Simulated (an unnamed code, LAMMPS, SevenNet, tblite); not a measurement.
## Ladder of methods for the lattice constant a of CsCl-type TlBr

Reference value: 3.984 Å (measured, temperature not stated, no zero-point or thermal correction; as tabulated in Du and Singh (2010), arXiv:1001.5458).

```csv
level (code),value (Å),difference (%)
tabulated many-body TlBr_msw.poly (LAMMPS),3.985,+0.03
GFN2-xTB (tblite),3.831,-3.84
SevenNet-0,4.052,+1.71
LDA (unnamed code),3.839,-3.64
PBE (unnamed code),4.053,+1.73
PBEsol (unnamed code),3.914,-1.76
PBEsol+SOC (unnamed code),3.904,-2.01
PBE-D3(BJ) (unnamed code),3.983,-0.03
PBE-D4 (unnamed code),4.130,+3.66
rVV10 (unnamed code),3.995,+0.28
HSE06 (unnamed code),4.035,+1.28
PBE0 (unnamed code),4.029,+1.13
```

Leaving aside tabulated many-body TlBr_msw.poly (such potentials are often fitted to it): The reference's temperature isn't stated, so close values are not ranked against it. Off by more than 1.25 %, or 1.75 % on the side where a correction would as a rule narrow the miss (bounds picked here): GFN2-xTB (-3.84 %), PBE-D4 (+3.66 %), LDA (-3.64 %), PBEsol+SOC (-2.01 %), PBEsol (-1.76 %), PBE (+1.73 %), SevenNet-0 (+1.71 %), HSE06 (+1.28 %).

The reference isn't brought to a static lattice, while the calculations are for one, so the differences are not the levels' errors alone. A static lattice is as a rule a little smaller than the measured one.  Density-functional levels without +SOC have no spin–orbit coupling. GFN2-xTB: the method was fitted mainly to molecules. GFN2-xTB: the run uses a supercell at the zone centre in place of a k mesh. PBE-D3(BJ), PBE-D4: a distance lies near a switch of the dispersion term, which can move the cell. Cutoffs and k meshes differ between the levels. The unnamed code's density-functional and Hartree–Fock values are scalar-relativistic unless marked +SOC, with PAW data made under PBE.

Empirical potentials (tabulated many-body TlBr_msw.poly) are fitted to chosen data: where that held the value shown, agreement is built in, and what lay outside the fit can be far off. Machine-learned potentials (SevenNet-0) are trained on DFT data: a solid inside that data is no test of them.

Differences are worked out from the printed values.

The unnamed code is a first-principles code.
